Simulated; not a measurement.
### Question
WSe₂ in space group P6_3/mmc (No. 194; W on 2c, Se on 4f) is relaxed with DFT-LDA with PAW potentials. What lattice parameters of the conventional cell result?

### Answer
a = 3.250 Å, c = 12.819 Å.

### Question
Give the free coordinates with the occupied sites.

### Answer
In one choice of origin and axes:

| atom | site | symmetry | x | y | z |
|---|---|---|---|---|---|
| W | 2c | -6m2 | 0.3333 | 0.6667 | 0.2500 |
| Se | 4f | 3m. | 0.6667 | 0.3333 | 0.1200 |

### Question
Is it a metal or does it have a gap at this level?

### Answer
A gap of 0.86 eV, indirect.

Measured, for comparison: gap (eV) 1.20 [bulk 2H; room temperature; as given in Carlos M. O. Bastos, Rafael Besse, Juarez L. F. Da Silva et al., Physical Review Materials (2019), arXiv:1903.08112] against 0.86 (no spin–orbit coupling); a (Å) 3.282 [room temperature; 300 K; as given in arXiv:1605.07067] against 3.250; c (Å) 12.960 [room temperature; 300 K; as given in arXiv:1605.07067] against 12.819. The calculation is for a static lattice.

Symmetry was held in the LDA relaxation; phonons on a q-mesh show no instability. The run is not spin-polarised. A crystal of weakly bound layers computed without a dispersion correction: the cell and the soft elastic constants depend strongly on that. Spin–orbit coupling is left out wherever it is not named.

Potentials: the earlier of the program's two PAW sets. The files were generated under PBE; for other functionals the program regenerates the frozen cores, and for LDA and PBEsol the local potential too.
